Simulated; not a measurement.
In the unnamed program at the LDA level (PAW), Pb in the fcc (Cu type) structure (Fm-3m) relaxes to a = 4.882 Å. Pb has 12 nearest neighbours from 3.45 Å (cuboctahedral).

Electronic character: metallic (no gap).

An equation-of-state fit gives a bulk modulus of 526 kbar. The relaxed-ion elastic constants in GPa are C11 = 59.5, C12 = 48.2, C44 = 19.5. The elastic constants imply a Debye temperature near 110 K.

Measured, for comparison: a (Å) 4.902 [static lattice; 0 K; as given in Gábor I. Csonka, John P. Perdew, Adrienn Ruzsinszky et al., Physical Review B (2009), arXiv:0903.4037] against 4.882; B₀ (GPa) 47.0 [static lattice; 0 K; as given in H. Levämäki, M. P. J. Punkkinen, K. Kokko et al., Physical Review B (2014), arXiv:1402.3671] against 52.6; C11 (GPa) 50.0 [temperature not stated; as given in Tobias Brink, Lena Langenohl, Hanna Bishara et al., Physical review. B. (2023), arXiv:2211.14170] against 59.5. The calculation is for a static lattice.

Symmetry was held in the LDA relaxation. As this level gives no gap, shear constants depend on the k-mesh and smearing (Fermi–Dirac, 0.1 eV here). Scalar-relativistic: spin–orbit coupling is off unless named, which matters more the heavier the elements.

Potentials: the earlier of the program's two PAW sets. The files were generated under PBE; for other functionals the program regenerates the frozen cores, and for LDA and PBEsol the local potential too.
